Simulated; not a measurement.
**CHB (singlet): inputs that go wrong at a displaced geometry (v2)**

4 inputs are run for CHB (singlet) as typed; the log has to tell whether the result can be used and what must change.

Program: an electronic-structure code, Gaussian basis. Level of theory: the settings change from run to run. These are calculated values, not measurements.

10 further runs of the same task are left out: 2 that didn't finish, 8 set aside as unsound or not needed. Runs told in other sessions of the task aren't counted.

## Step 1: The system

The geometry is a PBE0/def2-TZVP stationary point (not a proven minimum) with its atoms shifted at random (size 0.100 Å).

3 atoms, charge 0, spin multiplicity 1.

Atoms are counted from 1 here; the program's logs count them from 0.

Bond lengths: B1–C2 1.380 Å, C2–H3 1.073 Å. Angles: B1–C2–H3 134.8°.

## Step 2: Try 1

Input file in.yaml:

```yaml
crystal:
  periodic: [false, false, false]
  atoms:
    - {symbol: B, position_ang: [0.086833, 0.081213, 0.777599]}
    - {symbol: C, position_ang: [-0.078041, -0.115790, -0.578426]}
    - {symbol: H, position_ang: [-0.001420, 0.508692, -1.447823]}
basis:
  gaussian: {orbitals: cc-pVDZ}
correlation: {active_space: {window: {electrons: 4, orbitals: 2}, states: [{multiplicity: 1, weights: [0.5, 0.5, 1]}]}}
accuracy: high
output: {forces: true}
```

On the command line:

```console
dft run in.yaml --threads 1 --pin off --events-out ev --progress --plain --max-ram 2393MiB
```

Standard output:

```text
Functional definition: HF
  name "HF"
  cite "Fock, Z. Phys. 61, 126 (1930) doi:10.1007/BF01340294"
  parent pbe
  exchange = exact_x
  correlation = 0
676 factors; integrals over basis functions are off by at most 2.9e-9 eV
mean field evaluation 1: about -1707.4543 eV, gradient 2.7e1 eV
mean field evaluation 2: about -1707.4563 eV, gradient 2.7e1 eV
mean field evaluation 4: about -1710.3619 eV, gradient 3.4e0 eV
mean field evaluation 8: about -1710.6475 eV, gradient 4.5e-1 eV
mean field evaluation 16: about -1710.6577 eV, gradient 2.2e-8 eV
mean field evaluation 32: about -1710.6676 eV, gradient 5.0e-8 eV
mean field evaluation 64: about -1710.6006 eV, gradient 2.5e0 eV
mean field evaluation 96: about -1707.7765 eV, gradient 2.6e1 eV
mean field -1710.66760972 eV, -62.8658751251 hartree, gradient 5.0e-8 eV, S^2 0.000000; 11 other end points of the search recorded, 0 dependent functions left out
reference -1710.66760972 eV, -62.8658751251 hartree; 6, 6 occupied and 27, 27 virtual orbitals, 676 factors
Error: 3 states are sought, and the space of determinants holds 1 states of this symmetry and spin
```

Wall time 0.39 s (1 thread of Arm Neoverse V1, shared host).

**Diagnosis.** The run stopped with an error. It says: «3 states are sought, and the space of determinants holds 1 states of this symmetry and spin». Cure: ask for fewer states or enlarge the space.

## Step 3: Try 2

Input file in.yaml:

```yaml
crystal:
  periodic: [false, false, false]
  atoms:
    - {symbol: B, position_ang: [0.086833, 0.081213, 0.777599]}
    - {symbol: C, position_ang: [-0.078041, -0.115790, -0.578426]}
    - {symbol: H, position_ang: [-0.001420, 0.508692, -1.447823]}
basis:
  gaussian: {orbitals: def2-TZVP, point_charges: [{charge: -0.50, position_ang: [3.192, -0.662, 0.159]}]}
correlation: {active_space: {window: {electrons: 2, orbitals: 1}}}
```

The command is unchanged.

Standard output:

```text
Functional definition: HF
  name "HF"
  cite "Fock, Z. Phys. 61, 126 (1930) doi:10.1007/BF01340294"
  parent pbe
  exchange = exact_x
  correlation = 0
440 factors; integrals over basis functions are off by at most 1.1e-3 eV
mean field evaluation 1: about -1707.1445 eV, gradient 3.1e1 eV
mean field evaluation 2: about -1707.1476 eV, gradient 3.1e1 eV
mean field evaluation 4: about -1710.6915 eV, gradient 3.6e0 eV
mean field evaluation 8: about -1711.0723 eV, gradient 9.2e-1 eV
mean field evaluation 16: about -1711.3372 eV, gradient 3.0e0 eV
mean field evaluation 32: about -1710.9390 eV, gradient 2.8e0 eV
mean field -1711.38620962 eV, -62.8922831844 hartree, gradient 2.6e-6 eV, S^2 0.000000; 6 other end points of the search recorded, 0 dependent functions left out
reference -1711.38620962 eV, -62.8922831844 hartree; 6, 6 occupied and 62, 62 virtual orbitals, 440 factors
state -1711.38620962 eV, -62.8922831844 hartree
Total energy: -1711.38620962 eV, -62.8922831844 hartree
```

It took 0.6 s on 1 thread of Arm Neoverse V1, shared host.

The program accepted this input and the run converged. From the report: 1 determinant; active occupations 2.00. With so small a space the active step adds no correlation: the energy is the mean field's.

## Step 4: Try 3

Input file in.yaml:

```yaml
crystal:
  periodic: [false, false, false]
  atoms:
    - {symbol: B, position_ang: [0.086833, 0.081213, 0.777599]}
    - {symbol: C, position_ang: [-0.078041, -0.115790, -0.578426]}
    - {symbol: H, position_ang: [-0.001420, 0.508692, -1.447823]}
basis:
  gaussian: {orbitals: def2-SVP}
magnetization: {spin_polarized: false}
correlation: {method: qcisd_t, electrons: outside_noble_gas}
accuracy: high
```

The command is unchanged.

Standard output:

```text
Error: YAML parse error: error: line 10 column 23: unknown variant `qcisd_t`, expected one of mp2, rpa, ccsd, ccsd_t, bccd, bccd_t, ccsdt, ccsdt_q, ccsdt_q_b, ccsdtq, fci, sc_nevpt2, fic_nevpt4_sd, fic_mrcisd_q, fic_mrcisd_q_relaxed
  --> <input>:10:23
   |
 8 |   gaussian: {orbitals: def2-SVP}
 9 | magnetization: {spin_polarized: false}
10 | correlation: {method: qcisd_t, electrons: outside_noble_gas}
   |                       ^ unknown variant `qcisd_t`, expected one of mp2, rpa, ccsd, ccsd_t, bccd, bccd_t, ccsdt, ccsdt_q, ccsdt_q_b, ccsdtq, fci, sc_nevpt2, fic_nevpt4_sd, fic_mrcisd_q, fic_mrcisd_q_relaxed
11 | accuracy: high
   |
```

Run time: 0.03 s. Hardware: 1 thread of Arm Neoverse V1, shared host.

Diagnosis: The run was refused. The method's name isn't one that the program knows. Cure: name one from the list in the message.

## Step 5: Try 4

Input file in.yaml:

```yaml
crystal:
  periodic: [false, false, false]
  atoms:
    - {symbol: B, position_ang: [0.086833, 0.081213, 0.777599]}
    - {symbol: C, position_ang: [-0.078041, -0.115790, -0.578426]}
    - {symbol: H, position_ang: [-0.001420, 0.508692, -1.447823]}
basis:
  gaussian: {orbitals: "6-31++G**", point_charges: [{charge: 1.00, position_ang: [3.321, -0.595, -0.620]}]}
magnetization: {spin_polarized: false}
correlation: {method: mp2, frozen_orbitals: {B: 0}}
scf: {lower_state_search: off}
output: {forces: true}
```

Same command.

Standard output:

```text
Functional definition: HF
  name "HF"
  cite "Fock, Z. Phys. 61, 126 (1930) doi:10.1007/BF01340294"
  parent pbe
  exchange = exact_x
  correlation = 0
these checks for a lower state are left out or cut short: starts, cluster_reference, orbital_swaps, neighbouring_geometries, increment
Error: "frozen_orbitals" has no count for C
```

Wall time 0.03 s (1 thread of Arm Neoverse V1, shared host).

What is wrong: The run was refused. The frozen-orbital counts are incomplete or too large. Cure: leave frozen_orbitals out, or give each element a count that its core has.

## Step 6: How the runs ended

```
try                  level                ended                                                                                        cause    time
  1    CASSCF(4,2)/cc-pVDZ  stopped by an error  3 states are sought, and the space of determinants holds 1 states of this symmetry and spin  0.39 s
  2  CASSCF(2,1)/def2-TZVP            converged                                                                                                0.6 s
  3     'qcisd_t'/def2-SVP              refused                                           the method's name isn't one that the program knows  0.03 s
  4   MP2 on RHF/6-31++G**              refused                                        the frozen-orbital counts are incomplete or too large  0.03 s
```

1 stopped by an error, 1 converged, 2 refused.
